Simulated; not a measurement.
# BNH4 (triplet): trial inputs and their diagnosis at distance B1–H4 along a hydrogen transfer = 1.194 Å

2 inputs are run for BNH4 (triplet) as typed; the log has to tell whether the result can be used and what must change.

Method: the settings change from run to run; program: unnamed code, Gaussian basis.

7 further runs of the same task are left out: 1 for a mislabelled method, 5 that didn't finish, 1 set aside as unsound or not needed.

## 1. The geometry

The geometry derives from fragments relaxed apart (PBE0/def2-TZVP) and kept rigid, so it is no stationary point. A hydrogen atom is moved between rigid fragments.

6 atoms, charge 0, spin multiplicity 3.

Atoms are counted from 1 here; the program's logs count them from 0.

Bond lengths: B1–H2 1.193 Å, B1–H3 1.193 Å, B1–H4 1.193 Å, N5–H6 1.040 Å. Angles: H2–B1–H3 120.0°, H2–B1–H4 120.0°, H3–B1–H4 120.0°.

As a file:

```xyz
6
charge 0, multiplicity 3
B    -1.4864    0.0351    0.0000
H    -2.0832    1.0687    0.0000
H    -2.0832   -0.9985    0.0000
H    -0.2930    0.0351    0.0000
N     1.3516    0.0351    0.0000
H     1.6206   -0.9691    0.0000
```

## 2. Input 1

in.yaml

```yaml
crystal:
  periodic: [false, false, false]
  atoms:
    - {symbol: B, position_ang: [-1.486432, 0.035086, 0.000000]}
    - {symbol: H, position_ang: [-2.083165, 1.068657, 0.000000]}
    - {symbol: H, position_ang: [-2.083166, -0.998486, 0.000000]}
    - {symbol: H, position_ang: [-0.292967, 0.035086, 0.000000]}
    - {symbol: N, position_ang: [1.351568, 0.035086, 0.000000]}
    - {symbol: H, position_ang: [1.620650, -0.969141, 0.000000]}
basis:
  gaussian: {orbitals: STO-3G}
magnetization: {spin_polarized: false, initial_magnetization: 2}
correlation: {method: sc_nevpt2, electrons: outside_noble_gas, active_space: {window: {electrons: 8, orbitals: 2}}}
```

Command:

```bash
> dft run in.yaml --threads 1 --pin off --events-out ev --progress --plain --max-ram 2393MiB
```

What it wrote:

```text
Functional definition: HF
  name "HF"
  cite "Fock, Z. Phys. 61, 126 (1930) doi:10.1007/BF01340294"
  parent pbe
  exchange = exact_x
  correlation = 0
177 factors; integrals over basis functions are off by at most 3.6e-5 eV
mean field evaluation 1: about -2183.2185 eV, gradient 1.4e1 eV
mean field evaluation 2: about -2183.2679 eV, gradient 1.4e1 eV
mean field evaluation 4: about -2185.1361 eV, gradient 9.6e-1 eV
mean field evaluation 8: about -2185.1418 eV, gradient 3.9e-4 eV
mean field -2185.14181222 eV, -80.3024804569 hartree, gradient 3.7e-6 eV, S^2 2.000000; 0 other end points of the search recorded, 0 dependent functions left out
reference -2185.14181222 eV, -80.3024804569 hartree; 9, 7 occupied and 5, 7 virtual orbitals, 177 factors
Error: 8 electrons in 2 orbitals form no window around the highest filled level of the reference
```

It took 0.12 s on 1 thread of Arm Neoverse N1, shared host.

What is wrong: The run stopped with an error. The active window can't be built from these electrons and orbitals. To mend it, choose counts that fit the spin, the electrons and the basis.

## 3. Input 2

in.yaml

```yaml
crystal:
  periodic: [false, false, false]
  atoms:
    - {symbol: B, position_ang: [-1.486432, 0.035086, 0.000000]}
    - {symbol: H, position_ang: [-2.083165, 1.068657, 0.000000]}
    - {symbol: H, position_ang: [-2.083166, -0.998486, 0.000000]}
    - {symbol: H, position_ang: [-0.292967, 0.035086, 0.000000]}
    - {symbol: N, position_ang: [1.351568, 0.035086, 0.000000]}
    - {symbol: H, position_ang: [1.620650, -0.969141, 0.000000]}
basis:
  gaussian: {orbitals: STO-3G}
magnetization: {spin_polarized: false, initial_magnetization: 2}
correlation: {method: sc_nevpt2, electrons: outside_noble_gas, active_space: {window: {electrons: 6, orbitals: 6}}}
accuracy: high
frozen_core: true
output: {forces: true}
```

Launched as before.

What it wrote:

```text
Error: YAML parse error: error: line 15 column 1: unknown field `frozen_core`, expected one of crystal, accuracy, basis, kpoints, hamiltonian, magnetization, projection, total_charge, correlation, batch, efield, external_charges, scf, relax, neb, saddle, md, ramp, phonons, dielectric, real_time, elastic, magnetic_configurations, gw, evaluate, workflow, output, checkpoint, execution
  --> <input>:15:1
   |
13 | correlation: {method: sc_nevpt2, electrons: outside_noble_gas, ac…
14 | accuracy: high
15 | frozen_core: true
   | ^ unknown field `frozen_core`, expected one of crystal, accuracy, basis, kpoints, hamiltonian, magnetization, projection, total_charge, correlation, batch, efield, external_charges, scf, relax, neb, saddle, md, ramp, phonons, dielectric, real_time, elastic, magnetic_configurations, gw, evaluate, workflow, output, checkpoint, execution
16 | output: {forces: true}
   |
```

It took 0.03 s on 1 thread of Arm Neoverse N1, shared host.

**Diagnosis.** The run was refused. The input holds a key that the program doesn't read here. Fix: remove it or spell it as the reference does.

## 4. How the runs ended

```csv
input,level,ended,cause,time
1,"NEVPT2(8,2)/STO-3G",stopped by an error,the active window can't be built from these electrons and orbitals,0.12 s
2,"NEVPT2(6,6)/STO-3G",refused,the input holds a key that the program doesn't read here,0.03 s
```

1 stopped by an error, 1 refused.
